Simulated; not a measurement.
A calculation on rutile CrO2 returned lattice constant a 4.404 Å, lattice parameter c 2.912 Å, equilibrium volume per atom 9.41 Å³/atom, bulk modulus 253 GPa, cohesive energy 5.24 eV/atom, magnetic moment inside the sphere of each Cr atom 1.83 μB.

For reference: lattice constant a 4.419 Å (measured, room temperature, not corrected to a static lattice; as tabulated in Hiroi (2015), arXiv:1503.02262); lattice parameter c 2.915 Å (measured, room temperature, no zero-point or thermal correction; as tabulated in Hiroi (2015), arXiv:1503.02262); bulk modulus 242 ± 2 GPa (measured, temperature not stated, no zero-point or thermal correction, equation of state from high-pressure X-ray diffraction; as tabulated in Datta et al. (2023), arXiv:2307.04584).

**Question.** Which level of theory produced these numbers?
(A) r²SCAN
(B) PBE-D4
(C) PBE
(D) BLYP

**Answer.** A, r²SCAN

The others give: BLYP 4.489 Å, 2.947 Å, 9.90 Å³/atom, 214 GPa, 5.21 eV/atom, 1.77 μB; PBE-D4 4.407 Å, 2.908 Å, 9.41 Å³/atom, 245 GPa, 5.66 eV/atom, 1.72 μB; PBE 4.444 Å, 2.921 Å, 9.62 Å³/atom, 230 GPa, 5.36 eV/atom, 1.75 μB.

Unless a cell is named, each level is at its own relaxed cell (BLYP 9.90, PBE 9.62, PBE-D4 9.41, r²SCAN 9.41 Å³/atom).

Spin-polarised runs: BLYP (parallel moments), PBE-D4 (parallel moments), PBE (parallel moments), r²SCAN (parallel moments).

The program's density-functional and Hartree–Fock values are scalar-relativistic unless marked +SOC, with PAW data made under PBE.
